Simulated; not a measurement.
BaTiO3 (cubic perovskite): measured values beside static-lattice DFT from the program (plane waves, PAW), each functional on its own relaxed cell.

Basis and source of the measured values:
- a, V: high temperature; as given in Yubo Zhang, Jianwei Sun, John P. Perdew et al., Physical review. B. (2017), arXiv:1702.04817
- B₀, gap: temperature not stated; as given in Yu-ichiro Matsushita, Kazuma Nakamura, Atsushi Oshiyama, Physical Review B (2011), arXiv:1104.2769
- ε∞: temperature not stated; as given in arXiv:cond-mat/9706294

```
quantity     measured  HSE06    PBE  r²SCAN
-----------  --------  -----  -----  ------
a (Å)             [?]  3.977  4.019   3.994
V (Å³/atom)       [?]  12.58  12.99   12.74
B₀ (GPa)          [?]    186    163     181
gap (eV)          [?]   3.25   1.78    2.17
ε∞                [?]      –   6.71       –
```

Q: What belongs in the gaps?

A: 
- a (Å), measured: 4.001
- V (Å³/atom), measured: 12.81
- B₀ (GPa), measured: 162
- gap (eV), measured: 3.20
- ε∞, measured: 5.40

Where the basis is not the static lattice, differences also hold thermal and zero-point effects, which the calculations leave out.

Not the usual ambient phase: BaTiO3, cubic perovskite. Unstable at this level: BaTiO3, cubic perovskite with PBE. All cells were relaxed under the symmetry of their starts (and spin orders); stability against distortions was not tested throughout. Rows with no word on spin ran without spin polarisation. Spin–orbit coupling is left out wherever it is not named.

Potentials: the later of the program's two PAW sets.

The program is a plane-wave DFT code.
